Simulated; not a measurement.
# BNH₃ (quartet): B3LYP, r2SCAN0, wB97M-V over a scan of the distance B1–H4 along a hydrogen transfer, cc-pVDZ, part 2 of 3

Gaussian basis; cc-pVDZ, all electrons in the functionals. The steps go on from the part before.

**15. r2SCAN0, 1.461 Å**

in.yaml reads:

```yaml
crystal:
  periodic: [false, false, false]
  atoms:
    - {symbol: B, position_ang: [-1.447507, 0.000000, 0.000000]}
    - {symbol: H, position_ang: [-2.044241, 1.033571, 0.000000]}
    - {symbol: H, position_ang: [-2.044241, -1.033571, 0.000000]}
    - {symbol: H, position_ang: [0.013493, 0.000000, 0.000000]}
    - {symbol: N, position_ang: [1.410493, 0.000000, 0.000000]}
basis:
  gaussian: {orbitals: cc-pVDZ}
magnetization: {spin_polarized: true, initial_magnetization: 3}
hamiltonian: {xc: {name: r2SCAN0}}
```

On the command line:

```sh
> dft run in.yaml --threads 1 --pin off --events-out ev --progress --plain --max-ram 2393MiB
```

Standard output, shortened:

```text
Functional definition: r2SCAN0
  name "r2SCAN0"
  cite "Bursch, Neugebauer, Ehlert & Grimme, J. Chem. Phys. 156, 134105 (2022) doi:10.1063/5.0086040"
  cite "Furness, Kaplan, Ning, Perdew & Sun, J. Phys. Chem. Lett. 11, 8208 (2020) doi:10.1021/acs.jpclett.0c02405"
  cite "Furness, Kaplan, Ning, Perdew & Sun, J. Phys. Chem. Lett. 11, 9248 (2020) doi:10.1021/acs.jpclett.0c03077"
  parent r2scan
[...]
397 factors; integrals over basis functions are off by at most 1.3e-3 eV
[...]
mean field -2207.16207364 eV, -81.1117101380 hartree, gradient 7.0e-5 eV, S^2 3.767404; 0 other end points of the search recorded, 0 dependent functions left out
reference -2207.16207993 eV, -81.1117103694 hartree; 9, 6 occupied and 34, 37 virtual orbitals, 397 factors
Total energy: -2207.16207993 eV, -81.1117103694 hartree
```

It took 1.4 s on 1 thread of Arm Neoverse V2, shared host.

From the report: ⟨S²⟩ of the determinant 3.767 (pure quartet: 3.75).

From 1.194 Å: +12.0 kcal/mol.

**16. r2SCAN0, 1.550 Å**

in.yaml reads:

```yaml
crystal:
  periodic: [false, false, false]
  atoms:
    - {symbol: B, position_ang: [-1.450729, 0.000000, 0.000000]}
    - {symbol: H, position_ang: [-2.047463, 1.033571, 0.000000]}
    - {symbol: H, position_ang: [-2.047463, -1.033571, 0.000000]}
    - {symbol: H, position_ang: [0.099271, 0.000000, 0.000000]}
    - {symbol: N, position_ang: [1.407271, 0.000000, 0.000000]}
basis:
  gaussian: {orbitals: cc-pVDZ}
magnetization: {spin_polarized: true, initial_magnetization: 3}
hamiltonian: {xc: {name: r2SCAN0}}
```

Same command.

Standard output, shortened:

```text
Functional definition: r2SCAN0
  name "r2SCAN0"
  cite "Bursch, Neugebauer, Ehlert & Grimme, J. Chem. Phys. 156, 134105 (2022) doi:10.1063/5.0086040"
  cite "Furness, Kaplan, Ning, Perdew & Sun, J. Phys. Chem. Lett. 11, 8208 (2020) doi:10.1021/acs.jpclett.0c02405"
  cite "Furness, Kaplan, Ning, Perdew & Sun, J. Phys. Chem. Lett. 11, 9248 (2020) doi:10.1021/acs.jpclett.0c03077"
  parent r2scan
[...]
397 factors; integrals over basis functions are off by at most 1.1e-3 eV
[...]
mean field -2207.00436888 eV, -81.1059145950 hartree, gradient 8.2e-5 eV, S^2 3.771599; 0 other end points of the search recorded, 0 dependent functions left out
reference -2207.00437520 eV, -81.1059148273 hartree; 9, 6 occupied and 34, 37 virtual orbitals, 397 factors
Total energy: -2207.00437520 eV, -81.1059148273 hartree
```

Run time: 1.4 s. Hardware: 1 thread of Arm Neoverse V2, shared host.

From the report: ⟨S²⟩ of the determinant 3.772 (pure quartet: 3.75).

From 1.194 Å: +15.6 kcal/mol.

**17. r2SCAN0, 1.640 Å**

in.yaml reads:

```yaml
crystal:
  periodic: [false, false, false]
  atoms:
    - {symbol: B, position_ang: [-1.453988, 0.000000, 0.000000]}
    - {symbol: H, position_ang: [-2.050721, 1.033571, 0.000000]}
    - {symbol: H, position_ang: [-2.050721, -1.033571, 0.000000]}
    - {symbol: H, position_ang: [0.186012, 0.000000, 0.000000]}
    - {symbol: N, position_ang: [1.404012, 0.000000, 0.000000]}
basis:
  gaussian: {orbitals: cc-pVDZ}
magnetization: {spin_polarized: true, initial_magnetization: 3}
hamiltonian: {xc: {name: r2SCAN0}}
```

Launched as before.

Standard output, shortened:

```text
Functional definition: r2SCAN0
  name "r2SCAN0"
  cite "Bursch, Neugebauer, Ehlert & Grimme, J. Chem. Phys. 156, 134105 (2022) doi:10.1063/5.0086040"
  cite "Furness, Kaplan, Ning, Perdew & Sun, J. Phys. Chem. Lett. 11, 8208 (2020) doi:10.1021/acs.jpclett.0c02405"
  cite "Furness, Kaplan, Ning, Perdew & Sun, J. Phys. Chem. Lett. 11, 9248 (2020) doi:10.1021/acs.jpclett.0c03077"
  parent r2scan
[...]
399 factors; integrals over basis functions are off by at most 1.3e-3 eV
[...]
mean field -2206.93771436 eV, -81.1034650865 hartree, gradient 2.1e-5 eV, S^2 3.771469; 1 other end points of the search recorded, 0 dependent functions left out
reference -2206.93772072 eV, -81.1034653204 hartree; 9, 6 occupied and 34, 37 virtual orbitals, 399 factors
Total energy: -2206.93772072 eV, -81.1034653204 hartree
```

Run time: 1.4 s. Hardware: 1 thread of Arm Neoverse V2, shared host.

From the report: ⟨S²⟩ of the determinant 3.771 (pure quartet: 3.75).

From 1.194 Å: +17.1 kcal/mol.

**18. r2SCAN0, 1.729 Å**

in.yaml reads:

```yaml
crystal:
  periodic: [false, false, false]
  atoms:
    - {symbol: B, position_ang: [-1.457210, 0.000000, 0.000000]}
    - {symbol: H, position_ang: [-2.053943, 1.033571, 0.000000]}
    - {symbol: H, position_ang: [-2.053943, -1.033571, 0.000000]}
    - {symbol: H, position_ang: [0.271790, 0.000000, 0.000000]}
    - {symbol: N, position_ang: [1.400790, 0.000000, 0.000000]}
basis:
  gaussian: {orbitals: cc-pVDZ}
magnetization: {spin_polarized: true, initial_magnetization: 3}
hamiltonian: {xc: {name: r2SCAN0}}
```

Launched as before.

Standard output, shortened:

```text
Functional definition: r2SCAN0
  name "r2SCAN0"
  cite "Bursch, Neugebauer, Ehlert & Grimme, J. Chem. Phys. 156, 134105 (2022) doi:10.1063/5.0086040"
  cite "Furness, Kaplan, Ning, Perdew & Sun, J. Phys. Chem. Lett. 11, 8208 (2020) doi:10.1021/acs.jpclett.0c02405"
  cite "Furness, Kaplan, Ning, Perdew & Sun, J. Phys. Chem. Lett. 11, 9248 (2020) doi:10.1021/acs.jpclett.0c03077"
  parent r2scan
[...]
399 factors; integrals over basis functions are off by at most 1.3e-3 eV
[...]
mean field -2206.93425674 eV, -81.1033380214 hartree, gradient 1.5e-5 eV, S^2 3.767555; 1 other end points of the search recorded, 0 dependent functions left out
reference -2206.93426315 eV, -81.1033382571 hartree; 9, 6 occupied and 34, 37 virtual orbitals, 399 factors
Total energy: -2206.93426315 eV, -81.1033382571 hartree
```

Wall time 1.5 s (1 thread of Arm Neoverse V2, shared host).

From the report: ⟨S²⟩ of the determinant 3.768 (pure quartet: 3.75).

From 1.194 Å: +17.2 kcal/mol.

**19. r2SCAN0, 1.818 Å**

in.yaml reads:

```yaml
crystal:
  periodic: [false, false, false]
  atoms:
    - {symbol: B, position_ang: [-1.460432, 0.000000, 0.000000]}
    - {symbol: H, position_ang: [-2.057165, 1.033571, 0.000000]}
    - {symbol: H, position_ang: [-2.057165, -1.033571, 0.000000]}
    - {symbol: H, position_ang: [0.357568, 0.000000, 0.000000]}
    - {symbol: N, position_ang: [1.397568, 0.000000, 0.000000]}
basis:
  gaussian: {orbitals: cc-pVDZ}
magnetization: {spin_polarized: true, initial_magnetization: 3}
hamiltonian: {xc: {name: r2SCAN0}}
```

Launched as before.

Standard output, shortened:

```text
Functional definition: r2SCAN0
  name "r2SCAN0"
  cite "Bursch, Neugebauer, Ehlert & Grimme, J. Chem. Phys. 156, 134105 (2022) doi:10.1063/5.0086040"
  cite "Furness, Kaplan, Ning, Perdew & Sun, J. Phys. Chem. Lett. 11, 8208 (2020) doi:10.1021/acs.jpclett.0c02405"
  cite "Furness, Kaplan, Ning, Perdew & Sun, J. Phys. Chem. Lett. 11, 9248 (2020) doi:10.1021/acs.jpclett.0c03077"
  parent r2scan
[...]
398 factors; integrals over basis functions are off by at most 1.4e-3 eV
[...]
mean field -2206.88262255 eV, -81.1014405000 hartree, gradient 7.3e-5 eV, S^2 3.763511; 1 other end points of the search recorded, 0 dependent functions left out
reference -2206.88262901 eV, -81.1014407374 hartree; 9, 6 occupied and 34, 37 virtual orbitals, 398 factors
Total energy: -2206.88262901 eV, -81.1014407374 hartree
```

Wall time 1.5 s (1 thread of Arm Neoverse V2, shared host).

From the report: ⟨S²⟩ of the determinant 3.764 (pure quartet: 3.75).

From 1.194 Å: +18.4 kcal/mol.

**20. wB97M-V, 1.110 Å**

in.yaml reads:

```yaml
crystal:
  periodic: [false, false, false]
  atoms:
    - {symbol: B, position_ang: [-1.434800, 0.000000, 0.000000]}
    - {symbol: H, position_ang: [-2.031534, 1.033571, 0.000000]}
    - {symbol: H, position_ang: [-2.031534, -1.033571, 0.000000]}
    - {symbol: H, position_ang: [-0.324800, 0.000000, 0.000000]}
    - {symbol: N, position_ang: [1.423200, 0.000000, 0.000000]}
basis:
  gaussian: {orbitals: cc-pVDZ}
magnetization: {spin_polarized: true, initial_magnetization: 3}
hamiltonian: {xc: {name: wB97M-V}}
output: {forces: true, orbitals: {seedname: orbitals}}
```

Same command.

Standard output:

```text
Functional definition: wB97M-V
  name "wB97M-V"
  cite "Mardirossian & Head-Gordon, J. Chem. Phys. 144, 214110 (2016) doi:10.1063/1.4952647"
  cite "Becke, J. Chem. Phys. 107, 8554 (1997) doi:10.1063/1.475007"
  cite "Vydrov & Van Voorhis, J. Chem. Phys. 133, 244103 (2010) doi:10.1063/1.3521275"
  # Of w^i u^j: cxij and so on, Table III.
  parameter omega = 0.3/bohr
  parameter cx = 0.15
  parameter cx01 = 1.007
  parameter cx10 = 0.259
  parameter css00 = 0.443
  parameter css04 = -1.437
  parameter css10 = -4.535
  parameter css20 = -3.390
  parameter css43 = 4.278
  parameter cos00 = 1.000
  parameter cos10 = 1.358
  parameter cos20 = 2.924
  parameter cos21 = -8.812
  parameter cos60 = -1.390
  parameter cos61 = 9.142
  parameter b = 6.0
  parameter c = 0.01
  gx(w, u) = 1 - cx + cx01*u + cx10*w
  gss(w, u) = css00 + css04*u^4 + css10*w + css20*w^2 + css43*w^4*u^3
  gos(w, u) = cos00 + cos10*w + (cos20 + cos21*u)*w^2 + (cos60 + cos61*u)*w^6
  exchange = spin_sum(e_x_unif_sr(omega)*gx(b97_w, b97_u_x)) + cx*exact_x_sr(omega) + exact_x_lr(omega)
  correlation = spin_sum(e_c_pw_mod_same_spin*gss(b97_w, b97_u_same))
      + integral(e_c_pw_mod_opposite_spin*gos(b97_w_opposite, b97_u_opposite)) + vv10(b, c)
395 factors; integrals over basis functions are off by at most 1.6e-3 eV
136 factors; integrals over basis functions are off by at most 1.4e-5 eV
mean field evaluation 1: about -2207.2692 eV, gradient 6.2e0 eV
mean field evaluation 2: about -2207.5949 eV, gradient 1.6e0 eV
mean field evaluation 4: about -2207.6345 eV, gradient 1.4e-1 eV
mean field evaluation 8: about -2207.6381 eV, gradient 1.2e-2 eV
mean field -2207.63807892 eV, -81.1292030095 hartree, gradient 8.8e-5 eV, S^2 3.752755; 0 other end points of the search recorded, 0 dependent functions left out
the calculation of the forces begins
reference -2207.63810814 eV, -81.1292040834 hartree; 9, 6 occupied and 34, 37 virtual orbitals, 395 factors
Total energy: -2207.63810814 eV, -81.1292040834 hartree
Atom 0 at    -1.434800     0.000000     0.000000 Å, force    -2.904185    -0.000000    -0.000000 eV/Å
Atom 1 at    -2.031534     1.033571     0.000000 Å, force    -0.143343     0.158584    -0.000000 eV/Å
Atom 2 at    -2.031534    -1.033571     0.000000 Å, force    -0.143343    -0.158584    -0.000000 eV/Å
Atom 3 at    -0.324800     0.000000     0.000000 Å, force     1.979759    -0.000000     0.000000 eV/Å
Atom 4 at     1.423200     0.000000     0.000000 Å, force     1.211112     0.000000    -0.000000 eV/Å
Dipole moment:    -0.003877     0.000000     0.000000 e Å
```

Wall time 3 s (1 thread of Arm Neoverse V2, shared host).

From the report: ⟨S²⟩ of the determinant 3.753 (pure quartet: 3.75).

**21. wB97M-V, 1.194 Å**

in.yaml reads:

```yaml
crystal:
  periodic: [false, false, false]
  atoms:
    - {symbol: B, position_ang: [-1.437822, 0.000000, 0.000000]}
    - {symbol: H, position_ang: [-2.034555, 1.033571, 0.000000]}
    - {symbol: H, position_ang: [-2.034555, -1.033571, 0.000000]}
    - {symbol: H, position_ang: [-0.244357, 0.000000, 0.000000]}
    - {symbol: N, position_ang: [1.420178, 0.000000, 0.000000]}
basis:
  gaussian: {orbitals: cc-pVDZ}
magnetization: {spin_polarized: true, initial_magnetization: 3}
hamiltonian: {xc: {name: wB97M-V}}
output: {orbitals: {seedname: orbitals}}
```

Launched as before.

Standard output, shortened:

```text
Functional definition: wB97M-V
  name "wB97M-V"
  cite "Mardirossian & Head-Gordon, J. Chem. Phys. 144, 214110 (2016) doi:10.1063/1.4952647"
  cite "Becke, J. Chem. Phys. 107, 8554 (1997) doi:10.1063/1.475007"
  cite "Vydrov & Van Voorhis, J. Chem. Phys. 133, 244103 (2010) doi:10.1063/1.3521275"
  # Of w^i u^j: cxij and so on, Table III.
[...]
  gx(w, u) = 1 - cx + cx01*u + cx10*w
[...]
397 factors; integrals over basis functions are off by at most 1.6e-3 eV
136 factors; integrals over basis functions are off by at most 1.4e-5 eV
[...]
mean field -2207.69011375 eV, -81.1311152543 hartree, gradient 2.4e-5 eV, S^2 3.753300; 0 other end points of the search recorded, 0 dependent functions left out
reference -2207.69014297 eV, -81.1311163282 hartree; 9, 6 occupied and 34, 37 virtual orbitals, 397 factors
Total energy: -2207.69014297 eV, -81.1311163282 hartree
```

Run time: 2.4 s. Hardware: 1 thread of Arm Neoverse V2, shared host.

From the report: ⟨S²⟩ of the determinant 3.753 (pure quartet: 3.75).

**22. wB97M-V, 1.283 Å**

in.yaml reads:

```yaml
crystal:
  periodic: [false, false, false]
  atoms:
    - {symbol: B, position_ang: [-1.441063, 0.000000, 0.000000]}
    - {symbol: H, position_ang: [-2.037797, 1.033571, 0.000000]}
    - {symbol: H, position_ang: [-2.037797, -1.033571, 0.000000]}
    - {symbol: H, position_ang: [-0.158063, 0.000000, 0.000000]}
    - {symbol: N, position_ang: [1.416937, 0.000000, 0.000000]}
basis:
  gaussian: {orbitals: cc-pVDZ}
magnetization: {spin_polarized: true, initial_magnetization: 3}
hamiltonian: {xc: {name: wB97M-V}}
output: {orbitals: {seedname: orbitals}}
```

Same command.

Standard output, shortened:

```text
Functional definition: wB97M-V
  name "wB97M-V"
  cite "Mardirossian & Head-Gordon, J. Chem. Phys. 144, 214110 (2016) doi:10.1063/1.4952647"
  cite "Becke, J. Chem. Phys. 107, 8554 (1997) doi:10.1063/1.475007"
  cite "Vydrov & Van Voorhis, J. Chem. Phys. 133, 244103 (2010) doi:10.1063/1.3521275"
  # Of w^i u^j: cxij and so on, Table III.
[...]
  gx(w, u) = 1 - cx + cx01*u + cx10*w
[...]
399 factors; integrals over basis functions are off by at most 1.3e-3 eV
136 factors; integrals over basis functions are off by at most 1.4e-5 eV
[...]
mean field -2207.56424426 eV, -81.1264896356 hartree, gradient 3.8e-5 eV, S^2 3.754463; 0 other end points of the search recorded, 0 dependent functions left out
reference -2207.56427352 eV, -81.1264907109 hartree; 9, 6 occupied and 34, 37 virtual orbitals, 399 factors
Total energy: -2207.56427352 eV, -81.1264907109 hartree
```

Run time: 2.4 s. Hardware: 1 thread of Arm Neoverse V2, shared host.

From the report: ⟨S²⟩ of the determinant 3.754 (pure quartet: 3.75).

From 1.194 Å: +2.9 kcal/mol.

**23. wB97M-V, 1.372 Å**

in.yaml reads:

```yaml
crystal:
  periodic: [false, false, false]
  atoms:
    - {symbol: B, position_ang: [-1.444285, 0.000000, 0.000000]}
    - {symbol: H, position_ang: [-2.041019, 1.033571, 0.000000]}
    - {symbol: H, position_ang: [-2.041019, -1.033571, 0.000000]}
    - {symbol: H, position_ang: [-0.072285, 0.000000, 0.000000]}
    - {symbol: N, position_ang: [1.413715, 0.000000, 0.000000]}
basis:
  gaussian: {orbitals: cc-pVDZ}
magnetization: {spin_polarized: true, initial_magnetization: 3}
hamiltonian: {xc: {name: wB97M-V}}
output: {orbitals: {seedname: orbitals}}
```

The command is unchanged.

Standard output, shortened:

```text
Functional definition: wB97M-V
  name "wB97M-V"
  cite "Mardirossian & Head-Gordon, J. Chem. Phys. 144, 214110 (2016) doi:10.1063/1.4952647"
  cite "Becke, J. Chem. Phys. 107, 8554 (1997) doi:10.1063/1.475007"
  cite "Vydrov & Van Voorhis, J. Chem. Phys. 133, 244103 (2010) doi:10.1063/1.3521275"
  # Of w^i u^j: cxij and so on, Table III.
[...]
  gx(w, u) = 1 - cx + cx01*u + cx10*w
[...]
399 factors; integrals over basis functions are off by at most 1.2e-3 eV
136 factors; integrals over basis functions are off by at most 1.4e-5 eV
[...]
mean field -2207.34575657 eV, -81.1184603611 hartree, gradient 1.5e-5 eV, S^2 3.756597; 0 other end points of the search recorded, 0 dependent functions left out
reference -2207.34578591 eV, -81.1184614394 hartree; 9, 6 occupied and 34, 37 virtual orbitals, 399 factors
Total energy: -2207.34578591 eV, -81.1184614394 hartree
```

It took 2.4 s on 1 thread of Arm Neoverse V2, shared host.

From the report: ⟨S²⟩ of the determinant 3.757 (pure quartet: 3.75).

From 1.194 Å: +7.9 kcal/mol.

**24. wB97M-V, 1.461 Å**

in.yaml reads:

```yaml
crystal:
  periodic: [false, false, false]
  atoms:
    - {symbol: B, position_ang: [-1.447507, 0.000000, 0.000000]}
    - {symbol: H, position_ang: [-2.044241, 1.033571, 0.000000]}
    - {symbol: H, position_ang: [-2.044241, -1.033571, 0.000000]}
    - {symbol: H, position_ang: [0.013493, 0.000000, 0.000000]}
    - {symbol: N, position_ang: [1.410493, 0.000000, 0.000000]}
basis:
  gaussian: {orbitals: cc-pVDZ}
magnetization: {spin_polarized: true, initial_magnetization: 3}
hamiltonian: {xc: {name: wB97M-V}}
output: {orbitals: {seedname: orbitals}}
```

Launched as before.

Standard output, shortened:

```text
Functional definition: wB97M-V
  name "wB97M-V"
  cite "Mardirossian & Head-Gordon, J. Chem. Phys. 144, 214110 (2016) doi:10.1063/1.4952647"
  cite "Becke, J. Chem. Phys. 107, 8554 (1997) doi:10.1063/1.475007"
  cite "Vydrov & Van Voorhis, J. Chem. Phys. 133, 244103 (2010) doi:10.1063/1.3521275"
  # Of w^i u^j: cxij and so on, Table III.
[...]
  gx(w, u) = 1 - cx + cx01*u + cx10*w
[...]
397 factors; integrals over basis functions are off by at most 1.3e-3 eV
136 factors; integrals over basis functions are off by at most 1.5e-5 eV
[...]
mean field -2207.11743655 eV, -81.1100697554 hartree, gradient 1.9e-5 eV, S^2 3.759643; 0 other end points of the search recorded, 0 dependent functions left out
reference -2207.11746601 eV, -81.1100708378 hartree; 9, 6 occupied and 34, 37 virtual orbitals, 397 factors
Total energy: -2207.11746601 eV, -81.1100708378 hartree
```

Wall time 2.5 s (1 thread of Arm Neoverse V2, shared host).

From the report: ⟨S²⟩ of the determinant 3.760 (pure quartet: 3.75).

From 1.194 Å: +13.2 kcal/mol.

**25. wB97M-V, 1.550 Å**

in.yaml reads:

```yaml
crystal:
  periodic: [false, false, false]
  atoms:
    - {symbol: B, position_ang: [-1.450729, 0.000000, 0.000000]}
    - {symbol: H, position_ang: [-2.047463, 1.033571, 0.000000]}
    - {symbol: H, position_ang: [-2.047463, -1.033571, 0.000000]}
    - {symbol: H, position_ang: [0.099271, 0.000000, 0.000000]}
    - {symbol: N, position_ang: [1.407271, 0.000000, 0.000000]}
basis:
  gaussian: {orbitals: cc-pVDZ}
magnetization: {spin_polarized: true, initial_magnetization: 3}
hamiltonian: {xc: {name: wB97M-V}}
output: {orbitals: {seedname: orbitals}}
```

Same command.

Standard output, shortened:

```text
Functional definition: wB97M-V
  name "wB97M-V"
  cite "Mardirossian & Head-Gordon, J. Chem. Phys. 144, 214110 (2016) doi:10.1063/1.4952647"
  cite "Becke, J. Chem. Phys. 107, 8554 (1997) doi:10.1063/1.475007"
  cite "Vydrov & Van Voorhis, J. Chem. Phys. 133, 244103 (2010) doi:10.1063/1.3521275"
  # Of w^i u^j: cxij and so on, Table III.
[...]
  gx(w, u) = 1 - cx + cx01*u + cx10*w
[...]
397 factors; integrals over basis functions are off by at most 1.1e-3 eV
136 factors; integrals over basis functions are off by at most 1.4e-5 eV
[...]
mean field -2206.95066139 eV, -81.1039408812 hartree, gradient 1.8e-5 eV, S^2 3.762068; 0 other end points of the search recorded, 0 dependent functions left out
reference -2206.95069094 eV, -81.1039419671 hartree; 9, 6 occupied and 34, 37 virtual orbitals, 397 factors
Total energy: -2206.95069094 eV, -81.1039419671 hartree
```

Wall time 2.5 s (1 thread of Arm Neoverse V2, shared host).

From the report: ⟨S²⟩ of the determinant 3.762 (pure quartet: 3.75).

From 1.194 Å: +17.1 kcal/mol.

**26. wB97M-V, 1.640 Å**

in.yaml reads:

```yaml
crystal:
  periodic: [false, false, false]
  atoms:
    - {symbol: B, position_ang: [-1.453988, 0.000000, 0.000000]}
    - {symbol: H, position_ang: [-2.050721, 1.033571, 0.000000]}
    - {symbol: H, position_ang: [-2.050721, -1.033571, 0.000000]}
    - {symbol: H, position_ang: [0.186012, 0.000000, 0.000000]}
    - {symbol: N, position_ang: [1.404012, 0.000000, 0.000000]}
basis:
  gaussian: {orbitals: cc-pVDZ}
magnetization: {spin_polarized: true, initial_magnetization: 3}
hamiltonian: {xc: {name: wB97M-V}}
output: {orbitals: {seedname: orbitals}}
```

Same command.

Standard output, shortened:

```text
Functional definition: wB97M-V
  name "wB97M-V"
  cite "Mardirossian & Head-Gordon, J. Chem. Phys. 144, 214110 (2016) doi:10.1063/1.4952647"
  cite "Becke, J. Chem. Phys. 107, 8554 (1997) doi:10.1063/1.475007"
  cite "Vydrov & Van Voorhis, J. Chem. Phys. 133, 244103 (2010) doi:10.1063/1.3521275"
  # Of w^i u^j: cxij and so on, Table III.
[...]
  gx(w, u) = 1 - cx + cx01*u + cx10*w
[...]
399 factors; integrals over basis functions are off by at most 1.3e-3 eV
136 factors; integrals over basis functions are off by at most 1.4e-5 eV
[...]
mean field -2206.87856521 eV, -81.1012913953 hartree, gradient 1.5e-5 eV, S^2 3.761845; 0 other end points of the search recorded, 0 dependent functions left out
reference -2206.87859481 eV, -81.1012924831 hartree; 9, 6 occupied and 34, 37 virtual orbitals, 399 factors
Total energy: -2206.87859481 eV, -81.1012924831 hartree
```

It took 2.5 s on 1 thread of Arm Neoverse V2, shared host.

From the report: ⟨S²⟩ of the determinant 3.762 (pure quartet: 3.75).

From 1.194 Å: +18.7 kcal/mol.

[end of part 2 of 3]
